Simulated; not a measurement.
According to plane-wave PAW PBE, BaZrO₃ in the cubic perovskite structure (Pm-3m) relaxes to a = 4.227 Å. Ba has 12 nearest neighbours from 2.99 Å (cuboctahedral); Zr has 6 nearest neighbours from 2.11 Å (octahedral). Its formation energy from the elements is -3.27 eV/atom, with no fitted shifts.

The Kohn–Sham gap is 3.18 eV (indirect). The valence maximum lies at R and the conduction minimum at Γ. HSE06 on the same cell gives 4.64 eV. Gap from PBE with spin–orbit coupling: 3.15 eV.

The bulk modulus is 149 GPa. The relaxed-ion elastic constants in GPa are C11 = 291, C12 = 79.0, C44 = 83.5. The elastic constants imply a Debye temperature near 519 K. Perturbation theory gives ε∞ = 4.87. Letting the ions move raises it to ε0 = 80.4. Born charges are O -2.95, Ba +2.74, Zr +6.11 e. The phonon dispersion is unstable, down to 52i cm⁻¹. Without the LO–TO term the highest mode at Γ lies at 472 cm⁻¹. Bader charges are O -1.36, Ba +1.54, Zr +2.55 e.

Measured, for comparison: gap (eV) 5.30 [optical gap; temperature not stated; as given in Woong-Jhae Lee, Hyung Joon Kim, Jeonghun Kang et al., Annual Review of Materials Research (2017), arXiv:1707.09778] against 3.18 (3.15 with spin–orbit coupling); HSE06 4.64; a (Å) 4.191 [temperature not stated; as given in arXiv:1010.1170] against 4.227; B₀ (GPa) 189 [temperature not stated; as given in M. Sepliarsky, R. Machado, S. Tinte et al., Physical review. B. (2023), arXiv:2212.03924] against 149. The calculation is for a static lattice.

The cell was relaxed with PBE under the symmetry of its start. No spin polarisation was allowed. The references are the lowest solids computed at this level, not always the standard phases (solids in place of the gases). Scalar-relativistic: spin–orbit coupling is off unless named, which matters more the heavier the elements.

Potentials: the later of the program's two PAW sets.
